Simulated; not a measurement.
**AlBH₂ (singlet): trial inputs and their diagnosis at distance B1–H3 = 2.688 Å**

2 inputs are run for AlBH₂ (singlet) as typed; the log has to tell whether the result can be used and what must change.

The runs use an electronic-structure code, Gaussian basis; the settings change from run to run.

### 1 The system

The geometry derives from a PBE0/def2-TZVP stationary point (not a proven minimum). One bond is set to the value named and the two fragments are kept rigid.

4 atoms, charge 0, spin multiplicity 1.

Atoms are counted from 1 here; the program's logs count them from 0.

Bond lengths: B1–Al2 2.240 Å, B1–H4 1.206 Å. Angles: Al2–B1–H4 123.6°.

### 2 Attempt 1

Contents of in.yaml:

```yaml
crystal:
  periodic: [false, false, false]
  atoms:
    - {symbol: B, position_ang: [0.000000, -0.031270, 1.464043]}
    - {symbol: Al, position_ang: [0.000000, -0.031270, -0.776408]}
    - {symbol: H, position_ang: [0.000000, 2.208722, 2.949903]}
    - {symbol: H, position_ang: [0.000000, -1.036250, 2.130679]}
basis:
  gaussian: {orbitals: STO-3G}
correlation: {method: fic_mrcisd_q, electrons: outside_noble_gas, active_space: {window: {electrons: 40, orbitals: 30}}}
accuracy: high
```

Run with:

```sh
dft run in.yaml --threads 1 --pin off --events-out ev --progress --plain --max-ram 2393MiB
```

Standard output:

```text
Functional definition: HF
  name "HF"
  cite "Fock, Z. Phys. 61, 126 (1930) doi:10.1007/BF01340294"
  parent pbe
  exchange = exact_x
  correlation = 0
260 factors; integrals over basis functions are off by at most 5.5e-9 eV
mean field evaluation 1: about -7182.4188 eV, gradient 1.6e1 eV
mean field evaluation 2: about -7182.4413 eV, gradient 1.6e1 eV
mean field evaluation 4: about -7186.8292 eV, gradient 4.1e0 eV
mean field evaluation 8: about -7187.1114 eV, gradient 3.5e-4 eV
mean field evaluation 16: about -7162.8861 eV, gradient 2.0e1 eV
mean field evaluation 32: about -7178.5841 eV, gradient 2.5e-8 eV
mean field evaluation 64: about -7176.3691 eV, gradient 1.6e1 eV
mean field evaluation 96: about -7187.0996 eV, gradient 9.2e-7 eV
mean field -7187.09962600 eV, -264.1210396644 hartree, gradient 1.0e-8 eV, S^2 0.000000; 8 other end points of the search recorded, 0 dependent functions left out; unrestricted orbitals would lower it
reference -7187.09962600 eV, -264.1210396644 hartree; 10, 10 occupied and 6, 6 virtual orbitals, 260 factors
Error: 40 electrons in 30 orbitals form no window around the highest filled level of the reference
```

It took 0.18 s on 1 thread of Arm Neoverse V1, shared host.

Diagnosis: The run stopped with an error. The active window can't be built from these electrons and orbitals. To mend it, choose counts that fit the spin, the electrons and the basis.

### 3 Attempt 2

Contents of in.yaml:

```yaml
crystal:
  periodic: [false, false, false]
  atoms:
    - {symbol: B, position_ang: [0.000000, -0.059091, 2.766602]}
    - {symbol: Al, position_ang: [0.000000, -0.059091, -1.467178]}
    - {symbol: H, position_ang: [0.000000, 4.173822, 5.574432]}
    - {symbol: H, position_ang: [0.000000, -1.958202, 4.026344]}
basis:
  gaussian: {orbitals: 6-31G}
correlation: {active_space: {window: {electrons: 2, orbitals: 7}}}
accuracy: high
scf: {lower_state_search: off}
output: {forces: true}
```

The command is unchanged.

Standard output:

```text
Functional definition: HF
  name "HF"
  cite "Fock, Z. Phys. 61, 126 (1930) doi:10.1007/BF01340294"
  parent pbe
  exchange = exact_x
  correlation = 0
these checks for a lower state are left out or cut short: stability, starts, cluster_reference, orbital_swaps, neighbouring_geometries, increment
545 factors; integrals over basis functions are off by at most 2.8e-9 eV
mean field evaluation 1: about -7267.0192 eV, gradient 1.6e1 eV
mean field evaluation 2: about -7267.0197 eV, gradient 1.6e1 eV
mean field evaluation 4: about -7268.6567 eV, gradient 1.2e1 eV
mean field evaluation 8: about -7268.8791 eV, gradient 9.7e0 eV
mean field evaluation 16: about -7270.8325 eV, gradient 1.0e-5 eV
mean field -7270.83250034 eV, -267.1981660401 hartree, gradient 6.1e-8 eV, S^2 0.000000; 0 other end points of the search recorded, 0 dependent functions left out
reference -7270.83250034 eV, -267.1981660401 hartree; 10, 10 occupied and 16, 16 virtual orbitals, 545 factors
state -7275.13147136 eV, -267.3561503113 hartree
the calculation of the forces begins
Total energy: -7275.13147136 eV, -267.3561503113 hartree
Atom 0 at     0.000000    -0.059091     2.766602 Å, force     0.000000    -2.446713     1.642844 eV/Å
Atom 1 at     0.000000    -0.059091    -1.467178 Å, force    -0.000000    -0.018466     0.034143 eV/Å
Atom 2 at     0.000000     4.173822     5.574432 Å, force    -0.000000    -0.000433    -0.000291 eV/Å
Atom 3 at     0.000000    -1.958202     4.026344 Å, force    -0.000000     2.465612    -1.676696 eV/Å
Dipole moment:     0.000000     0.400277    -0.391592 e Å
Checks for a lower state left out: stability, starts, cluster_reference, orbital_swaps, neighbouring_geometries, increment
```

Run time: 1.5 s. Hardware: 1 thread of Arm Neoverse V1, shared host.

**Diagnosis.** The run converged, which proves nothing about the input. The coordinates are scaled by the bohr-ångström factor. The shortest distance is 2.28 Å, against 1.21 Å in the geometry of step 1. Its energy belongs to another geometry. Cure: restore the coordinates in ångström.

### 4 Summary

| attempt | level | ended | cause | time |
| --- | --- | --- | --- | --- |
| 1 | MRCISD+Q(40,30)/STO-3G | stopped by an error | the active window can't be built from these electrons and orbitals | 0.18 s |
| 2 | CASSCF(2,7)/6-31G | converged | the coordinates are scaled by the bohr-ångström factor | 1.5 s |

1 stopped by an error, 1 converged. The input that converges on a wrong geometry or spin is the dangerous one: no error points at it, so geometry and ⟨S²⟩ have to be checked.
